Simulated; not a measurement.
Property card for CuAu

CuAu:
```
CELL_PARAMETERS angstrom
      2.76518     0.00000     0.00000
      0.00000     2.76518     0.00000
      0.00000     0.00000     3.60299
ATOMIC_POSITIONS crystal
  Cu 0.50000 0.50000 0.50000
  Au 0.00000 0.00000 0.00000
```

Space group P4/mmm (No. 123), L1₀ or tetragonal B2; conventional cell a = 2.7652 Å, b = 2.7652 Å, c = 3.6030 Å, α = 90.00°, β = 90.00°, γ = 90.00°.

Method: DFT-LDA with PAW potentials. Structure relaxed to zero pressure with the same functional. Other levels are named where they apply.

Cell and energy:

```yaml
volume_per_atom: 13.77 Å³
density: 15.70 g/cm³
Formation energy from the elements (no fitted shifts): -53 meV/atom
```

Electronic structure:

```yaml
electronic_character: metallic (no gap)
Density of states at the Fermi level: 0.28 states/eV per atom (mean over ±0.08 eV)
```

Mechanics:

```yaml
Bulk modulus (Birch–Murnaghan fit): 189 GPa
Pressure derivative B′: 5.4
Elastic constants (relaxed ions, GPa): C11 = 243, C12 = 164, C13 = 176, C33 = 207, C44 = 73.3, C66 = 40.4
mechanical_stability: stable (all eigenvalues of C positive)
hill_bulk_and_shear_moduli: 191 and 43.9 GPa
Young's modulus: 122 GPa
Poisson's ratio: 0.39
debye_temperature_from_the_elastic_constants: 235 K
```

Phonons:

```yaml
highest_zone_centre_frequency: 211 cm⁻¹
zone_centre_stability: no imaginary mode at Γ
```

Measured values beside these (the calculation is for a static lattice, so differences also hold thermal and zero-point effects unless the basis says static lattice):

```tsv
quantity	measured	LDA	basis and source
ΔH_f (eV/atom)	-0.09	-0.05	room temperature; 320 K; as given in Niraj K. Nepal, Santosh Adhikari, Jefferson E. Bates et al., Physical review. B. (2019), arXiv:1905.09348
```

The LDA relaxation kept the symmetry of its start. No spin polarisation was allowed. As this level gives no gap, shear constants depend on the k-mesh and smearing (Fermi–Dirac, 0.1 eV here). As this level gives no gap, phonon frequencies hold no LO–TO term and depend on the k-mesh and smearing (Fermi–Dirac, 0.1 eV here). Axis ratios of metals converge slowly with the k-mesh, so a and c are less sure than the volume. On the denser mesh and wider smearing of the elastic run this cell carries a stress of 0.4 GPa. The references are the lowest solids computed at this level, not always the standard phases. Scalar-relativistic: spin–orbit coupling is off unless named, which matters more the heavier the elements.

Potentials: the earlier of the program's two PAW sets. The files were generated under PBE; for other functionals the program regenerates the frozen cores, and for LDA and PBEsol the local potential too.
